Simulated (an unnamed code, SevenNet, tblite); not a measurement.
## 2H MoSe2: properties by level of theory

Reference values: lattice constant a 3.289 Å (measured, 300 K, no zero-point or thermal correction; as tabulated in arXiv:1605.07067); lattice parameter c 12.927 Å (measured, 300 K, no zero-point or thermal correction; as tabulated in arXiv:1605.07067).

| level (code) | lattice constant a (Å) | lattice parameter c (Å) |
|---|---|---|
| GFN2-xTB (tblite) | 3.336 | 12.878 |
| SevenNet-0 | 3.327 | 14.701 |
| SevenNet-l3i5 | 3.328 | 14.711 |
| PBE (unnamed code) | 3.321 | 15.036 |
| PBEsol-D3(BJ) (unnamed code) | 3.228 | 12.347 |
| HSE06-D3(BJ) (unnamed code) | 3.231 | 12.496 |

Differences from the reference values (errors of the level alone only where the reference is corrected to a static lattice):

| level | lattice constant a (%) | lattice parameter c (%) |
|---|---|---|
| GFN2-xTB | +1.43 | -0.38 |
| SevenNet-0 | +1.16 | +13.7 |
| SevenNet-l3i5 | +1.19 | +13.8 |
| PBE | +0.97 | +16.3 |
| PBEsol-D3(BJ) | -1.85 | -4.49 |
| HSE06-D3(BJ) | -1.76 | -3.33 |

Nearest: lattice constant a, not ranked (reference at room or unstated temperature); lattice parameter c, not ranked (reference at room or unstated temperature). Values with a doubt, or to which a potential was fitted, aren't ranked.

Machine-learned potentials (SevenNet-0, SevenNet-l3i5) are trained on DFT data: a solid inside that data is no test of them.

Caveats: for a layered or molecular solid the relaxed cell lies over 5 % above the published volume, where the minimum can be shallow (PBE); the cell comes from a level without a dispersion term, which matters for the spacing of layers, chains or molecules (PBE, and the SevenNet potentials, trained on PBE and PBE+U data); the method was fitted mainly to molecules (GFN2-xTB); the run uses a supercell at the zone centre in place of a k mesh (GFN2-xTB). The unnamed code's density-functional and Hartree–Fock values are scalar-relativistic unless marked +SOC, with PAW data made under PBE.

The crystal itself was run without spin with PBE, PBEsol-D3(BJ); a magnetic state was not tried in these runs.

Differences are worked out from the printed values.

Static lattice: no zero-point or thermal effects.

The unnamed code is a program for electronic structure.
